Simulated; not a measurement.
2H WSe2: properties by level of theory

Reference values: lattice constant a 3.282 Å (measured, 300 K, no zero-point or thermal correction; as tabulated in arXiv:1605.07067); lattice parameter c 12.96 Å (measured, 300 K, not corrected to a static lattice; as tabulated in arXiv:1605.07067); band gap 1.2 eV (measured, room temperature, no zero-point or thermal correction, bulk 2H; as tabulated in Bastos et al. (2019), arXiv:1903.08112).

| level (code) | lattice parameter a (Å) | c axis length (Å) | cohesive energy (eV/atom) | band gap (eV) | enthalpy of formation (eV/atom) |
|---|---|---|---|---|---|
| PBE | 3.321 | 15.107 | 5.11 | 0.95 | -0.561 |
| PBEsol | 3.271 | 13.225 | 5.66 | 0.91 | -0.595 |
| RPBE | 3.348 | 17.499 | 4.61 | 0.99 | -0.497 |
| PBEsol-D3(BJ) | 3.230 | 12.410 | 6.12 | 0.67 | -0.583 |
| r²SCAN+rVV10 | 3.300 | 13.151 | 5.21 | 1.12 | -0.614 |

Differences from the reference values (errors of the level alone only where the reference is corrected to a static lattice):

```
level          lattice constant a (%)  lattice parameter c (%)
-------------  ----------------------  -----------------------
PBE                             +1.19                    +16.6
PBEsol                          -0.34                    +2.04
RPBE                            +2.01                      +35
PBEsol-D3(BJ)                   -1.58                    -4.24
r²SCAN+rVV10                    +0.55                    +1.47
```

Nearest: lattice constant a, not ranked (reference at room or unstated temperature); lattice parameter c, not ranked (reference at room or unstated temperature).

Computed values are for a static lattice. Spin–orbit coupling is included only where a level's name says +SOC; with heavier elements it mostly lowers gaps and can invert bands. The crystal itself was run without spin with PBE, PBEsol, RPBE, PBEsol-D3(BJ), r²SCAN+rVV10; a magnetic state was not tried in these runs. Band gaps with PBE, PBEsol and RPBE are at the measured cell, those with PBEsol-D3(BJ) and r²SCAN+rVV10 at the level's own relaxed cell; the other columns are for each level's own relaxed cell. Cutoffs differ between the levels. The program's density-functional and Hartree–Fock values are scalar-relativistic unless marked +SOC, with PAW data made under PBE.

Caveats: an element that serves as reference has a cell well above its measured volume (PBE, RPBE); for a layered or molecular solid the relaxed cell lies over 5 % above the published volume, where the minimum can be shallow (PBE, RPBE); the cell comes from a level without a dispersion term, which matters for the spacing of layers, chains or molecules (PBE, PBEsol, RPBE). The program's density-functional and Hartree–Fock values are scalar-relativistic unless marked +SOC, with PAW data made under PBE.

Differences are worked out from the printed values.

Free atoms are spin-polarised, in the lowest state found; at levels without +SOC their spin–orbit coupling is left out.

Static lattice: no zero-point or thermal effects.

The program is a code for electronic structure.
